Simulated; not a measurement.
# The phosphorus atom (quartet): density functionals in aug-cc-pVDZ, part 2 of 2

Gaussian basis; aug-cc-pVDZ, all electrons in the functionals, frozen cores in the correlation of double hybrids and RPA. Earlier steps stand in the parts before.

## (15) wB97M-V (unrestricted)

Contents of in.yaml:

```yaml
crystal:
  periodic: [false, false, false]
  atoms:
    - {symbol: P, position_ang: [0.000000, 0.000000, 0.000000]}
basis:
  gaussian: {orbitals: aug-cc-pVDZ}
magnetization: {spin_polarized: true, initial_magnetization: 3}
hamiltonian: {xc: {name: wB97M-V}}
output: {orbitals: {seedname: orbitals}}
```

Run with:

```bash
dft run in.yaml --threads 1 --pin off --events-out ev --progress --plain --max-ram 2393MiB
```

What it wrote:

```text
Functional definition: wB97M-V
  name "wB97M-V"
  cite "Mardirossian & Head-Gordon, J. Chem. Phys. 144, 214110 (2016) doi:10.1063/1.4952647"
  cite "Becke, J. Chem. Phys. 107, 8554 (1997) doi:10.1063/1.475007"
  cite "Vydrov & Van Voorhis, J. Chem. Phys. 133, 244103 (2010) doi:10.1063/1.3521275"
  # Of w^i u^j: cxij and so on, Table III.
  parameter omega = 0.3/bohr
  parameter cx = 0.15
  parameter cx01 = 1.007
  parameter cx10 = 0.259
  parameter css00 = 0.443
  parameter css04 = -1.437
  parameter css10 = -4.535
  parameter css20 = -3.390
  parameter css43 = 4.278
  parameter cos00 = 1.000
  parameter cos10 = 1.358
  parameter cos20 = 2.924
  parameter cos21 = -8.812
  parameter cos60 = -1.390
  parameter cos61 = 9.142
  parameter b = 6.0
  parameter c = 0.01
  gx(w, u) = 1 - cx + cx01*u + cx10*w
  gss(w, u) = css00 + css04*u^4 + css10*w + css20*w^2 + css43*w^4*u^3
  gos(w, u) = cos00 + cos10*w + (cos20 + cos21*u)*w^2 + (cos60 + cos61*u)*w^6
  exchange = spin_sum(e_x_unif_sr(omega)*gx(b97_w, b97_u_x)) + cx*exact_x_sr(omega) + exact_x_lr(omega)
  correlation = spin_sum(e_c_pw_mod_same_spin*gss(b97_w, b97_u_same))
      + integral(e_c_pw_mod_opposite_spin*gos(b97_w_opposite, b97_u_opposite)) + vv10(b, c)
145 factors; integrals over basis functions are off by at most 2.0e-4 eV
61 factors; integrals over basis functions are off by at most 8.2e-5 eV
mean field evaluation 1: about -9285.5938 eV, gradient 1.8e0 eV
mean field evaluation 2: about -9285.6221 eV, gradient 4.0e-1 eV
mean field evaluation 4: about -9285.6217 eV, gradient 4.0e-1 eV
mean field evaluation 8: about -9285.6235 eV, gradient 1.4e-3 eV
mean field -9285.62346907 eV, -341.2403684667 hartree, gradient 8.1e-6 eV, S^2 3.750071; 0 other end points of the search recorded, 0 dependent functions left out
reference -9285.62351191 eV, -341.2403700410 hartree; 9, 6 occupied and 18, 21 virtual orbitals, 145 factors
Total energy: -9285.62351191 eV, -341.2403700410 hartree
```

It took 0.75 s on 1 thread of AMD EPYC 9R14, shared host.

From the report: ⟨S²⟩ of the determinant 3.750 (pure quartet: 3.75).

## (16) HSE06 (unrestricted)

in.yaml, as its differences from that of step 15:

```diff
@@ -7,3 +7,2 @@
 magnetization: {spin_polarized: true, initial_magnetization: 3}
-hamiltonian: {xc: {name: wB97M-V}}
-output: {orbitals: {seedname: orbitals}}
+hamiltonian: {xc: {name: HSE06}}
```

Same command.

What it wrote:

```text
Functional definition: HSE06
  name "HSE06"
  cite "Heyd, Scuseria & Ernzerhof, J. Chem. Phys. 118, 8207 (2003) doi:10.1063/1.1564060"
  cite "Krukau, Vydrov, Izmaylov & Scuseria, J. Chem. Phys. 125, 224106 (2006) doi:10.1063/1.2404663"
  cite "Heyd & Scuseria, J. Chem. Phys. 120, 7274 (2004) doi:10.1063/1.1668634"
  cite "Ernzerhof & Perdew, J. Chem. Phys. 109, 3313 (1998) doi:10.1063/1.476928"
  cite "Perdew, Burke & Ernzerhof, Phys. Rev. Lett. 77, 3865 (1996) doi:10.1103/PhysRevLett.77.3865"
  parent pbe
  parameter a = 0.25
  parameter omega = 0.11/bohr
  # The whole range is PBE's own exchange, as in plane waves. The composition of these papers is wPBEh.
  exchange = pbe_x - a*pbe_x_sr(omega) + a*exact_x_sr(omega)
  correlation = pbe_c
145 factors; integrals over basis functions are off by at most 2.0e-4 eV
26 factors; integrals over basis functions are off by at most 3.3e-5 eV
mean field evaluation 1: about -9282.4488 eV, gradient 3.1e0 eV
mean field evaluation 2: about -9282.5198 eV, gradient 1.4e0 eV
mean field evaluation 4: about -9282.5332 eV, gradient 6.4e-2 eV
mean field evaluation 8: about -9282.5332 eV, gradient 3.3e-6 eV
mean field -9282.53323111 eV, -341.1268043162 hartree, gradient 3.3e-6 eV, S^2 3.750264; 0 other end points of the search recorded, 0 dependent functions left out
reference -9282.53328421 eV, -341.1268062677 hartree; 9, 6 occupied and 18, 21 virtual orbitals, 145 factors
Total energy: -9282.53328421 eV, -341.1268062677 hartree
```

Wall time 0.3 s (1 thread of AMD EPYC 9R14, shared host).

From the report: ⟨S²⟩ of the determinant 3.750 (pure quartet: 3.75).

## (17) B2PLYP (unrestricted)

in.yaml, as its differences from that of step 16:

```diff
@@ -7,2 +7,3 @@
 magnetization: {spin_polarized: true, initial_magnetization: 3}
-hamiltonian: {xc: {name: HSE06}}
+hamiltonian: {xc: {name: B2PLYP}}
+correlation: {electrons: outside_noble_gas}
```

Launched as before.

What it wrote:

```text
Functional definition: B2PLYP
  name "B2PLYP"
  cite "Grimme, J. Chem. Phys. 124, 034108 (2006) doi:10.1063/1.2148954"
  cite "Becke, Phys. Rev. A 38, 3098 (1988) doi:10.1103/PhysRevA.38.3098"
  cite "Lee, Yang & Parr, Phys. Rev. B 37, 785 (1988) doi:10.1103/PhysRevB.37.785"
  parameter a = 0.53
  parameter c = 0.27
  exchange = (1 - a)*b88_x + a*exact_x
  correlation = (1 - c)*lyp_c + c*(mp2_os + mp2_ss)
145 factors; integrals over basis functions are off by at most 2.0e-4 eV
mean field evaluation 1: about -9282.1678 eV, gradient 2.4e0 eV
mean field evaluation 2: about -9282.1692 eV, gradient 2.4e0 eV
mean field evaluation 4: about -9282.2142 eV, gradient 1.3e-1 eV
mean field evaluation 8: about -9282.2144 eV, gradient 4.8e-5 eV
mean field -9282.21439893 eV, -341.1150874496 hartree, gradient 2.9e-6 eV, S^2 3.750505; 0 other end points of the search recorded, 0 dependent functions left out
5 core orbitals not correlated: weight in the atoms' cores, before any rotation towards them, 1.000 or more for the frozen orbitals, at most 0.000 for the correlated occupied ones
reference -9282.21451229 eV, -341.1150916155 hartree; 4, 1 occupied and 18, 21 virtual orbitals, 145 factors
second order -2.27782035 eV of doubles, -0.00000000 eV of singles
Total energy: -9282.82952378 eV, -341.1376928711 hartree
```

Run time: 0.27 s. Hardware: 1 thread of AMD EPYC 9R14, shared host.

From the report: ⟨S²⟩ of the determinant 3.751 (pure quartet: 3.75).

## (18) PBE-QIDH (unrestricted)

in.yaml, as its differences from that of step 17:

```diff
@@ -7,3 +7,3 @@
 magnetization: {spin_polarized: true, initial_magnetization: 3}
-hamiltonian: {xc: {name: B2PLYP}}
+hamiltonian: {xc: {name: PBE-QIDH}}
 correlation: {electrons: outside_noble_gas}
```

The command is unchanged.

What it wrote:

```text
Functional definition: PBE-QIDH
  name "PBE-QIDH"
  cite "Brémond, Sancho-García, Pérez-Jiménez & Adamo, J. Chem. Phys. 141, 031101 (2014) doi:10.1063/1.4890314"
  cite "Perdew, Burke & Ernzerhof, Phys. Rev. Lett. 77, 3865 (1996) doi:10.1103/PhysRevLett.77.3865"
  parameter a = 3^(-1/3)
  parameter c = 1/3
  exchange = (1 - a)*pbe_x + a*exact_x
  correlation = (1 - c)*pbe_c + c*(mp2_os + mp2_ss)
145 factors; integrals over basis functions are off by at most 2.0e-4 eV
mean field evaluation 1: about -9279.5311 eV, gradient 2.5e0 eV
mean field evaluation 2: about -9279.5327 eV, gradient 2.4e0 eV
mean field evaluation 4: about -9279.5853 eV, gradient 1.1e-1 eV
mean field evaluation 8: about -9279.5855 eV, gradient 8.7e-5 eV
mean field -9279.58552294 eV, -341.0184780391 hartree, gradient 7.3e-6 eV, S^2 3.750274; 0 other end points of the search recorded, 0 dependent functions left out
5 core orbitals not correlated: weight in the atoms' cores, before any rotation towards them, 1.000 or more for the frozen orbitals, at most 0.000 for the correlated occupied ones
reference -9279.58553908 eV, -341.0184786320 hartree; 4, 1 occupied and 18, 21 virtual orbitals, 145 factors
second order -2.09336711 eV of doubles, -0.00000000 eV of singles
Total energy: -9280.28332811 eV, -341.0441219062 hartree
```

Run time: 0.24 s. Hardware: 1 thread of AMD EPYC 9R14, shared host.

From the report: ⟨S²⟩ of the determinant 3.750 (pure quartet: 3.75).

## (19) RPA-PBE

Contents of in.yaml:

```yaml
crystal:
  periodic: [false, false, false]
  atoms:
    - {symbol: P, position_ang: [0.000000, 0.000000, 0.000000]}
basis:
  gaussian: {orbitals: aug-cc-pVDZ}
magnetization: {spin_polarized: true, initial_magnetization: 3}
hamiltonian: {xc: {name: PBE}}
correlation: {method: rpa, electrons: outside_noble_gas}
```

Same command.

What it wrote:

```text
Functional definition: PBE
  name "PBE"
  cite "Perdew, Burke & Ernzerhof, Phys. Rev. Lett. 77, 3865 (1996) doi:10.1103/PhysRevLett.77.3865"
  parent pbe
  parameter kappa = 0.804
  parameter beta = 0.06672455060314922
  exchange = pbe_x(kappa = kappa, mu = beta*pi^2/3)
  correlation = pbe_c(beta = beta)
145 factors; integrals over basis functions are off by at most 2.0e-4 eV
mean field evaluation 1: about -9281.6829 eV, gradient 3.8e0 eV
mean field evaluation 2: about -9281.6832 eV, gradient 3.8e0 eV
mean field evaluation 4: about -9281.8172 eV, gradient 5.0e-2 eV
mean field evaluation 8: about -9281.8172 eV, gradient 5.1e-5 eV
mean field -9281.81715073 eV, -341.1004888476 hartree, gradient 3.6e-6 eV, S^2 3.750315; 0 other end points of the search recorded, 0 dependent functions left out
5 core orbitals not correlated: weight in the atoms' cores, before any rotation towards them, 1.000 or more for the frozen orbitals, at most 0.000 for the correlated occupied ones
reference -9271.09828636 eV, -340.7065778476 hartree; 4, 1 occupied and 18, 21 virtual orbitals, 145 factors
Total energy: -9274.75369257 eV, -340.8409115479 hartree
```

Wall time 0.27 s (1 thread of AMD EPYC 9R14, shared host).

From the report: ⟨S²⟩ of the determinant 3.750 (pure quartet: 3.75).

## (20) Side by side

| functional | energy (eV) | ⟨S²⟩ | time |
| --- | --- | --- | --- |
| SPW92 | -9251.2943 | 3.751 | 0.15 s |
| PBE | -9281.8172 | 3.750 | 0.21 s |
| BLYP | -9286.1717 | 3.751 | 0.27 s |
| revPBE | -9284.4881 | 3.750 | 0.21 s |
| r2SCAN | -9285.5108 | 3.750 | 0.54 s |
| B97M-V | -9283.6850 | 3.752 | 0.63 s |
| PBE0 | -9282.7223 | 3.750 | 0.21 s |
| B3LYP | -9286.6582 | 3.751 | 0.24 s |
| r2SCANh | -9285.5106 | 3.750 | 0.51 s |
| r2SCAN0 | -9285.5115 | 3.750 | 0.51 s |
| BHLYP | -9286.3663 | 3.751 | 0.24 s |
| CAM-B3LYP | -9286.3774 | 3.750 | 0.27 s |
| wB97X-V | -9284.5178 | 3.750 | 0.69 s |
| wB97M-V | -9285.6235 | 3.750 | 0.75 s |
| HSE06 | -9282.5333 | 3.750 | 0.3 s |
| B2PLYP | -9282.8295 | 3.751 | 0.27 s |
| PBE-QIDH | -9280.2833 | 3.750 | 0.24 s |
| RPA-PBE | -9274.7537 | 3.750 | 0.27 s |

Orbital levels of the runs that wrote orbitals: PBE HOMO -6.30, LUMO -3.74 eV; PBE0 HOMO -7.54, LUMO -2.69 eV; wB97M-V HOMO -9.43, LUMO -1.03 eV.

## (21) Summary of results

The summary covers parts 1 to 2.

| quantity | value |
| --- | --- |
| spread of total energies | 35.4 eV |
| quickest, slowest | SPW92 0.15 s, wB97M-V 0.75 s |

What this shows: Total energies of different functionals can't be ranked; only differences within one functional count. These atomic energies are the zero for atomisation energies at the same level.
